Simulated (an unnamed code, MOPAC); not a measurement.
## Ladder of methods for the band gap of hexagonal BN

Reference value: 6.43 eV (measured, zero-temperature vibrational correction of 0.35 eV (computed, DFT) added back here, VBM→CBM, indirect; inputs from Hunt et al. (2020), arXiv:2003.06608).

```tsv
level (code)	value (eV)	cell (Å³/atom)
AM1 semi-empirical Hartree-Fock (MOPAC)	8.79	9.13
LDA (unnamed code)	4.04 (indirect)	9.13
PBE (unnamed code)	?	9.13
PBEsol-D3(BJ) (unnamed code)	4.08 (indirect)	8.69
r²SCAN+rVV10 (unnamed code)	4.73 (indirect)	8.84
B3LYP (VWN-RPA form) (unnamed code)	?	9.13
PBE0 (unnamed code)	6.29 (indirect)	9.13
Hartree–Fock (unnamed code)	?	9.13
G0W0@PBE (unnamed code)	6.04 (indirect)	9.04
```

**Question.** Complete the blanks.

**Answer.** 
- PBE (unnamed code), value (eV): 4.24 (indirect)
- B3LYP (VWN-RPA form) (unnamed code), value (eV): 5.94 (indirect)
- Hartree–Fock (unnamed code), value (eV): 13.12 (indirect)

Errors against the reference: AM1 semi-empirical Hartree-Fock (MOPAC) +2.36 eV, LDA -2.39 eV, PBE -2.19 eV, PBEsol-D3(BJ) -2.35 eV, r²SCAN+rVV10 -1.70 eV, B3LYP (VWN-RPA form) -0.49 eV, PBE0 -0.14 eV, Hartree–Fock +6.69 eV, G0W0@PBE -0.39 eV.

Leaving aside AM1 semi-empirical Hartree-Fock (MOPAC) (doubt noted below): Closest of the ranked levels: PBE0 (-0.14 eV). Farthest off among them: Hartree–Fock (+6.69 eV). Within 1 eV: B3LYP (VWN-RPA form), PBE0, G0W0@PBE.

Semilocal Kohn–Sham gaps run low as a rule, and all computed gaps are for a static lattice, while measured ones hold electron–phonon shifts unless said otherwise.  AM1 semi-empirical Hartree-Fock (MOPAC): the gap is read on the k mesh or supercell of the run alone and can be too large. AM1 semi-empirical Hartree-Fock (MOPAC): the method was fitted mainly to molecules. AM1 semi-empirical Hartree-Fock (MOPAC): gaps of these semi-empirical methods are Hartree–Fock-like level differences, and their formation enthalpies are fitted 298 K values. G0W0@PBE: the correction to the complete basis was taken at k points off the band edges. Values are at the measured cell; PBEsol-D3(BJ) at the level's own relaxed cell; r²SCAN+rVV10 at the level's own equilibrium cell. Cutoffs and k meshes differ between the levels. The unnamed code's density-functional and Hartree–Fock values are scalar-relativistic unless marked +SOC, with PAW data made under PBE.

Differences are worked out from the printed values.
